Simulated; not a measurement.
Question: SnS in space group Pnma (No. 62; Sn on 4c, S on 4c) is relaxed with plane-wave PAW LDA. What lattice parameters of the conventional cell result?

Answer: a = 10.987 Å, b = 3.952 Å, c = 4.187 Å.

Question: Give the free coordinates with the occupied sites.

Answer: In one choice of origin and axes:

```
atom  site  symmetry       x       y       z
----  ----  --------  ------  ------  ------
Sn      4c       .m.  0.1180  0.2500  0.1098
S       4c       .m.  0.3539  0.2500  0.0263
```

Question: Is it a metal or does it have a gap at this level?

Answer: A gap of 0.51 eV, indirect.

Measured, for comparison: gap (eV) 1.08 [compiled measured gap; temperature not stated; as given in Manish Kothakonda, Aaron D. Kaplan, Eric B. Isaacs et al., ACS Materials Au (2022), arXiv:2208.02841] against 0.51 (no spin–orbit coupling). The calculation is for a static lattice.

Symmetry was held in the LDA relaxation. A crystal of weakly bound layers computed without a dispersion correction: the cell and the soft elastic constants depend strongly on that. Scalar-relativistic: spin–orbit coupling is off unless named, which matters more the heavier the elements.

Potentials: the earlier of the program's two PAW sets. The files were generated under PBE; for other functionals the program regenerates the frozen cores, and for LDA and PBEsol the local potential too.
